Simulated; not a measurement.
In plane-wave PAW r²SCAN, SrTe in the rock salt structure (Fm-3m) relaxes to a = 6.706 Å. Sr has 6 nearest neighbours from 3.35 Å (octahedral); Te has 6 nearest neighbours from 3.35 Å (octahedral). Its formation energy from the elements is -2.05 eV/atom, with no fitted shifts.

It is gapped at this level: 2.17 eV (indirect). The valence maximum lies at Γ and the conduction minimum at X (3 equivalent valleys). The screened hybrid HSE06 puts the gap at 2.49 eV. Gap from r²SCAN with spin–orbit coupling: 1.90 eV. Electrons at the band edge weigh 0.26, 0.26, 1.3 mₑ (principal values).

An equation-of-state fit gives a bulk modulus of 34.9 GPa. Bader charges are Sr +1.50, Te -1.50 e.

Measured, for comparison: a (Å) 6.659 [temperature not stated; as given in S. C. Rakesh Roshan, N. Yedukondalu, Rajmohan Muthaiah et al., ACS Applied Energy Materials (2021), arXiv:2110.13857] against 6.706; B₀ (GPa) 39.5 [temperature not stated; as given in S. C. Rakesh Roshan, N. Yedukondalu, Rajmohan Muthaiah et al., ACS Applied Energy Materials (2021), arXiv:2110.13857] against 34.9. The calculation is for a static lattice.

The r²SCAN relaxation kept the symmetry of its start. The references are the lowest solids computed at this level, not always the standard phases. Spin–orbit coupling is left out wherever it is not named.

Potentials: the later of the program's two PAW sets.
